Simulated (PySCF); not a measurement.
**H2O (water): PBE/def2-SVP**

Wanted: the energy of H2O (water). Input form: a Python script.

The results are computed with PySCF 2.14.0.

7 further runs of the same task are left out: 6 that didn't finish, 1 set aside as unsound or not needed.

**1. The structure to begin with**

H2O has 3 atoms, charge 0, and is taken as a singlet. As SMILES, `O`. Geometry: relaxed at PBE0-D4/def2-TZVP.

Bond lengths: O1–H2 0.960 Å, O1–H3 0.960 Å. Angles: H2–O1–H3 105.1°.

**2. The energy at PBE/def2-SVP**

Input file job.py:

```python
from pyscf import gto, dft

mol = gto.Mole()
mol.atom = '''
O       -0.302700       0.200200      -0.140600
H        0.466500       0.548400       0.315300
H       -0.163800      -0.748600      -0.174700
'''
mol.spin = 0
mol.max_memory = 40
mol.basis = 'def2-svp'
mol.verbose = 3
mol.build()

mf = dft.RKS(mol)
mf.xc = 'pbe'
mf.conv_tol = 1e-08
mf.grids.level = 4
mf.max_cycle = 60
mf.direct_scf_tol = 1e-13
mf.kernel()

e_final = mf.e_tot
print('Final energy', e_final)
```

Command:

```bash
$ OMP_NUM_THREADS=1 python job.py
```

Q: Predict the results. Wanted: total energy; dipole moment; HOMO energy; LUMO energy; HOMO–LUMO gap.

Computed results:

Level: PBE/def2-SVP.

| quantity | value |
| --- | --- |
| total energy | -76.27204 Eh |
| dipole moment | 1.93 D |
| HOMO energy | -6.21 eV |
| LUMO energy | 0.80 eV |
| HOMO–LUMO gap | 7.01 eV |

**Reading.** Experiment gives 1.85 D for the dipole moment (NIST CCCBDB), so the computed value is 0.08 D (4 %) too high.

**Sources of the measured values.**

From NIST CCCBDB, for the gas: dipole moment 1.85 D.

Cost: the PySCF run behind this (3 atoms in its input) took 2.2 s of wall time on one thread of Arm Neoverse V1. The host was shared, so the time is rough.
